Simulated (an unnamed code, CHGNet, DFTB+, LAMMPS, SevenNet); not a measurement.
# Voigt–Reuss–Hill bulk modulus of diamond: levels of theory against measurement

Reference value: 442 GPa (measured, temperature not stated, no zero-point or thermal correction, from single-crystal Cij; as tabulated in Råsander and Moram (2015), arXiv:1505.02379).

| level (code) | value (GPa) | cell (Å³/atom) |
|---|---|---|
| DFTB cp2k-scc (DFTB+) | 533 | 5.63 |
| CHGNet-r²SCAN (CHGNet) | 444 | 5.64 |
| SevenNet-0 (SevenNet) | … | 5.69 |
| PBE-D3(BJ) (unnamed code) | 442 | 5.63 |

Q: Fill in the missing entries.

A: 
- SevenNet-0 (SevenNet), value (GPa): 392

Differences against the reference: DFTB cp2k-scc +21 %, CHGNet-r²SCAN +0.5 %, SevenNet-0 -11.3 %, PBE-D3(BJ) 0.0 %.

The reference's temperature isn't stated, so close values are not ranked against it.

The reference has no zero-point or thermal correction, while the calculations are for a static lattice, so the differences are not the levels' errors alone. A static lattice is as a rule stiffer than a warm one, by over a tenth in soft solids.  PBE-D3(BJ): the dispersion coefficients are held fixed in the derivatives. Each level is taken at its own relaxed cell. The unnamed code's density-functional and Hartree–Fock values are scalar-relativistic unless marked +SOC, with PAW data made under PBE.

Machine-learned potentials (CHGNet-r²SCAN, SevenNet-0) are trained on DFT data, which may include these solids.

Differences are worked out from the printed values.

The unnamed code is a program for electronic structure.
